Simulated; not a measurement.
# C₂H₃ClOS: single points with varied inputs, part 2 of 2

Gaussian basis; the settings change from run to run. Earlier steps stand in the parts before.

### Step 7. B3LYP5/6-31G*

This run has atoms shaken by 0.08 Å.

File in.yaml:

```yaml
crystal:
  periodic: [false, false, false]
  atoms:
    - {symbol: O, position_ang: [-0.289648, 0.776252, 1.642425]}
    - {symbol: C, position_ang: [0.321838, 0.035000, 0.914023]}
    - {symbol: C, position_ang: [-0.100351, 0.139471, -0.522519]}
    - {symbol: S, position_ang: [1.122916, -0.915589, -1.519017]}
    - {symbol: Cl, position_ang: [-1.190763, 1.093784, -1.299929]}
    - {symbol: H, position_ang: [-1.009244, 1.386643, 1.333574]}
    - {symbol: H, position_ang: [1.012072, -0.457513, 1.121286]}
    - {symbol: H, position_ang: [0.285887, -1.880904, -2.132545]}
basis:
  gaussian: {orbitals: "6-31G*"}
hamiltonian: {xc: {name: B3LYP5}}
output: {forces: true}
```

Started as:

```sh
$ dft run in.yaml --threads 2 --pin off --events-out ev --progress --plain --max-ram 4352MiB
```

What it wrote (excerpt; [...] marks lines left out):

```text
Functional definition: B3LYP5
  name "B3LYP5"
  cite "Stephens, Devlin, Chabalowski & Frisch, J. Phys. Chem. 98, 11623 (1994) doi:10.1021/j100096a001"
  cite "Becke, Phys. Rev. A 38, 3098 (1988) doi:10.1103/PhysRevA.38.3098"
  cite "Lee, Yang & Parr, Phys. Rev. B 37, 785 (1988) doi:10.1103/PhysRevB.37.785"
  cite "Vosko, Wilk & Nusair, Can. J. Phys. 58, 1200 (1980) doi:10.1139/p80-159"
[...]
845 factors; integrals over basis functions are off by at most 6.3e-4 eV
[...]
mean field -27517.69294468 eV, -1011.2565635547 hartree, gradient 1.9e-5 eV, S^2 0.000000; 0 other end points of the search recorded, 0 dependent functions left out
[...]
reference -27517.69315843 eV, -1011.2565714099 hartree; 28, 28 occupied and 61, 61 virtual orbitals, 845 factors
Total energy: -27517.69315843 eV, -1011.2565714099 hartree
Atom 0 at    -0.289648     0.776252     1.642425 Å, force    -4.013462     5.672437     8.500629 eV/Å
Atom 1 at     0.321838     0.035000     0.914023 Å, force   -11.478814     5.980010   -15.765514 eV/Å
Atom 2 at    -0.100351     0.139471    -0.522519 Å, force     5.911796    -4.908085     3.494197 eV/Å
Atom 3 at     1.122916    -0.915589    -1.519017 Å, force    -1.593664     0.206038    -0.250512 eV/Å
Atom 4 at    -1.190763     1.093784    -1.299929 Å, force    -1.630124     1.482271    -0.363597 eV/Å
Atom 5 at    -1.009244     1.386643     1.333574 Å, force     0.973774    -1.024123    -0.455284 eV/Å
Atom 6 at     1.012072    -0.457513     1.121286 Å, force    11.274539    -8.298505     4.150474 eV/Å
Atom 7 at     0.285887    -1.880904    -2.132545 Å, force     0.555954     0.889957     0.689607 eV/Å
Dipole moment:    -0.317511     0.150419     0.379775 e Å
```

Run time: 1.3 s. Hardware: 2 threads of Intel Xeon 6975P-C, shared host.

Largest force 20.398 eV/Å, dipole 2.49 D.

### Step 8. B3LYP5/def2-mTZVPP

Options: unrestricted orbitals, coordinates scaled by 0.96, finite nuclei, high accuracy.

File in.yaml:

```yaml
crystal:
  periodic: [false, false, false]
  atoms:
    - {symbol: O, position_ang: [-0.399766, 0.770416, 1.635579]}
    - {symbol: C, position_ang: [0.251851, 0.047116, 0.805191]}
    - {symbol: C, position_ang: [0.078563, 0.014726, -0.466630]}
    - {symbol: S, position_ang: [1.083436, -0.841395, -1.483686]}
    - {symbol: Cl, position_ang: [-1.124112, 0.986509, -1.111691]}
    - {symbol: H, position_ang: [-1.024572, 1.270206, 1.160594]}
    - {symbol: H, position_ang: [0.980757, -0.545689, 1.249915]}
    - {symbol: H, position_ang: [0.242260, -1.756705, -1.842937]}
basis:
  gaussian: {orbitals: def2-mTZVPP, nuclear_model: gaussian}
magnetization: {spin_polarized: true, initial_magnetization: 0}
hamiltonian: {xc: {name: B3LYP5}}
accuracy: high
output: {forces: true}
```

Same command.

What it wrote (excerpt; [...] marks lines left out):

```text
Functional definition: B3LYP5
  name "B3LYP5"
  cite "Stephens, Devlin, Chabalowski & Frisch, J. Phys. Chem. 98, 11623 (1994) doi:10.1021/j100096a001"
  cite "Becke, Phys. Rev. A 38, 3098 (1988) doi:10.1103/PhysRevA.38.3098"
  cite "Lee, Yang & Parr, Phys. Rev. B 37, 785 (1988) doi:10.1103/PhysRevB.37.785"
  cite "Vosko, Wilk & Nusair, Can. J. Phys. 58, 1200 (1980) doi:10.1139/p80-159"
[...]
2638 factors; integrals over basis functions are off by at most 6.0e-9 eV
[...]
mean field -27523.53855093 eV, -1011.4713856221 hartree, gradient 6.5e-8 eV, S^2 0.000000; 0 other end points of the search recorded, 0 dependent functions left out
[...]
reference -27523.53858682 eV, -1011.4713869412 hartree; 28, 28 occupied and 103, 103 virtual orbitals, 2638 factors
Total energy: -27523.53858682 eV, -1011.4713869412 hartree
Atom 0 at    -0.399766     0.770416     1.635579 Å, force    -0.295515     0.799725     3.412551 eV/Å
Atom 1 at     0.251851     0.047116     0.805191 Å, force     1.250038    -1.017636     1.175146 eV/Å
Atom 2 at     0.078563     0.014726    -0.466630 Å, force    -0.227125    -0.116479    -1.156036 eV/Å
Atom 3 at     1.083436    -0.841395    -1.483686 Å, force     2.940139    -0.469723    -1.453641 eV/Å
Atom 4 at    -1.124112     0.986509    -1.111691 Å, force    -2.169197     1.711967    -1.275065 eV/Å
Atom 5 at    -1.024572     1.270206     1.160594 Å, force    -1.707473     1.424588    -0.878963 eV/Å
Atom 6 at     0.980757    -0.545689     1.249915 Å, force     1.257838    -1.023268     0.757069 eV/Å
Atom 7 at     0.242260    -1.756705    -1.842937 Å, force    -1.048703    -1.309175    -0.581061 eV/Å
Dipole moment:    -0.120518    -0.091707     0.080564 e Å
```

It took 9 s on 2 threads of Intel Xeon 6975P-C, shared host; peak memory 0.84 GiB.

Largest force 3.517 eV/Å, dipole 0.82 D, ⟨S²⟩ 0.000.

### Step 9. B3LYP5/STO-3G

This run has coordinates scaled by 1.25, the search for lower states set to off.

File in.yaml:

```yaml
crystal:
  periodic: [false, false, false]
  atoms:
    - {symbol: O, position_ang: [-0.520528, 1.003146, 2.129661]}
    - {symbol: C, position_ang: [0.327931, 0.061348, 1.048426]}
    - {symbol: C, position_ang: [0.102295, 0.019174, -0.607592]}
    - {symbol: S, position_ang: [1.410724, -1.095566, -1.931883]}
    - {symbol: Cl, position_ang: [-1.463688, 1.284517, -1.447514]}
    - {symbol: H, position_ang: [-1.334078, 1.653914, 1.511191]}
    - {symbol: H, position_ang: [1.277028, -0.710533, 1.627493]}
    - {symbol: H, position_ang: [0.315442, -2.287376, -2.399657]}
basis:
  gaussian: {orbitals: STO-3G}
hamiltonian: {xc: {name: B3LYP5}}
scf: {lower_state_search: off}
output: {forces: true}
```

The command is unchanged.

What it wrote (excerpt; [...] marks lines left out):

```text
Functional definition: B3LYP5
  name "B3LYP5"
  cite "Stephens, Devlin, Chabalowski & Frisch, J. Phys. Chem. 98, 11623 (1994) doi:10.1021/j100096a001"
  cite "Becke, Phys. Rev. A 38, 3098 (1988) doi:10.1103/PhysRevA.38.3098"
  cite "Lee, Yang & Parr, Phys. Rev. B 37, 785 (1988) doi:10.1103/PhysRevB.37.785"
  cite "Vosko, Wilk & Nusair, Can. J. Phys. 58, 1200 (1980) doi:10.1139/p80-159"
[...]
443 factors; integrals over basis functions are off by at most 3.1e-5 eV
[...]
mean field -27202.47735396 eV, -999.6726042566 hartree, gradient 2.6e-6 eV, S^2 0.000000; 0 other end points of the search recorded, 0 dependent functions left out
[...]
reference -27202.47755082 eV, -999.6726114911 hartree; 28, 28 occupied and 8, 8 virtual orbitals, 443 factors
Total energy: -27202.47755082 eV, -999.6726114911 hartree
Atom 0 at    -0.520528     1.003146     2.129661 Å, force    -0.092377    -0.779951    -5.287441 eV/Å
Atom 1 at     0.327931     0.061348     1.048426 Å, force    -1.060159     0.716782    -3.121499 eV/Å
Atom 2 at     0.102295     0.019174    -0.607592 Å, force     1.252903    -0.404565     4.370272 eV/Å
Atom 3 at     1.410724    -1.095566    -1.931883 Å, force    -5.804663    -0.813332     1.460147 eV/Å
Atom 4 at    -1.463688     1.284517    -1.447514 Å, force     2.896943    -2.250620     1.679770 eV/Å
Atom 5 at    -1.334078     1.653914     1.511191 Å, force     3.630639    -3.068196     1.647954 eV/Å
Atom 6 at     1.277028    -0.710533     1.627493 Å, force    -3.779168     3.072098    -2.233871 eV/Å
Atom 7 at     0.315442    -2.287376    -2.399657 Å, force     2.955883     3.527785     1.484668 eV/Å
Dipole moment:     0.349660    -0.409730     0.150524 e Å
Checks for a lower state left out: stability, starts, cluster_reference, orbital_swaps, neighbouring_geometries, increment
```

Run time: 0.45 s. Hardware: 2 threads of Intel Xeon 6975P-C, shared host.

Largest force 6.041 eV/Å, dipole 2.69 D.

### Step 10. wB97/cc-pVDZ

File in.yaml:

```yaml
crystal:
  periodic: [false, false, false]
  atoms:
    - {symbol: O, position_ang: [-0.416423, 0.802517, 1.703728]}
    - {symbol: C, position_ang: [0.262345, 0.049079, 0.838741]}
    - {symbol: C, position_ang: [0.081836, 0.015339, -0.486073]}
    - {symbol: S, position_ang: [1.128579, -0.876453, -1.545507]}
    - {symbol: Cl, position_ang: [-1.170950, 1.027614, -1.158011]}
    - {symbol: H, position_ang: [-1.067262, 1.323131, 1.208953]}
    - {symbol: H, position_ang: [1.021622, -0.568426, 1.301994]}
    - {symbol: H, position_ang: [0.252354, -1.829901, -1.919726]}
basis:
  gaussian: {orbitals: cc-pVDZ}
hamiltonian: {xc: {name: wB97}}
```

Launched as before.

What it wrote (excerpt; [...] marks lines left out):

```text
Functional definition: wB97
  name "wB97"
  cite "Chai & Head-Gordon, J. Chem. Phys. 128, 084106 (2008) doi:10.1063/1.2834918"
  cite "Becke, J. Chem. Phys. 107, 8554 (1997) doi:10.1063/1.475007"
[...]
  # The coefficients of nought are those of the uniform gas.
[...]
      + integral(e_c_pw_opposite_spin*poly(b97_u_opposite, 1, cos1, cos2, cos3, cos4))
1184 factors; their error is unknown
315 factors; integrals over basis functions are off by at most 2.5e-5 eV
[...]
mean field -27526.65168039 eV, -1011.5857910198 hartree, gradient 1.7e-5 eV, S^2 0.000000; 0 other end points of the search recorded, 0 dependent functions left out
reference -27526.65167301 eV, -1011.5857907485 hartree; 28, 28 occupied and 65, 65 virtual orbitals, 1184 factors
Total energy: -27526.65167301 eV, -1011.5857907485 hartree
```

Run time: 2.1 s. Hardware: 2 threads of Intel Xeon 6975P-C, shared host.

### Step 11. The runs in one table

```tsv
level	charge	multiplicity	geometry	functions	energy (eV)	time
wB97/cc-pVTZ-DK	0	1	relaxed	200	-27599.579	4 s
wPBEh/6-31G	0	1	relaxed	59	-27511.828	3.2 s
BCCD(T)/6-31++G**	1	2	shaken	121	-27476.395	4 min
r2SCAN/def2-SVPD	1	2	relaxed	141	-27504.823	6 s
BHLYP/def2-TZVPP	0	1	shaken	219	-27526.046	3.9 s
B3LYP5/6-31G*	0	1	shaken	89	-27517.693	1.3 s
B3LYP5/def2-mTZVPP	0	1	scaled	131	-27523.539	9 s
B3LYP5/STO-3G	0	1	scaled	36	-27202.478	0.45 s
wB97/cc-pVDZ	0	1	relaxed	93	-27526.652	2.1 s
```

### Step 12. Results

The summary covers parts 1 to 2.

```
                                         quantity                     value
                                             runs                         9
                                         quickest     B3LYP5/STO-3G, 0.45 s
                                          slowest  BCCD(T)/6-31++G**, 4 min
spread of total energies, same state and geometry                   87.8 eV
                  dipole, same state and geometry            0.89 to 1.14 D
```

What this shows: BCCD(T)/6-31++G** took 527 times as long as B3LYP5/STO-3G. The jobs differ in tasks and options as well as level. Total energies at one charge and spin differ by 88 eV between levels, so only differences within one level mean anything. Some of these runs are scalar-relativistic and others not, which shifts the totals of all-electron atoms past neon by eV; core potentials, where a basis has them, take the core out of the total altogether. At the PBE0-D4/def2-TZVP geometry and in the same state, runs without warnings or point charges leave forces up to 1.91 eV/Å (wPBEh/6-31G), against 20.4 eV/Å where the atoms were moved.
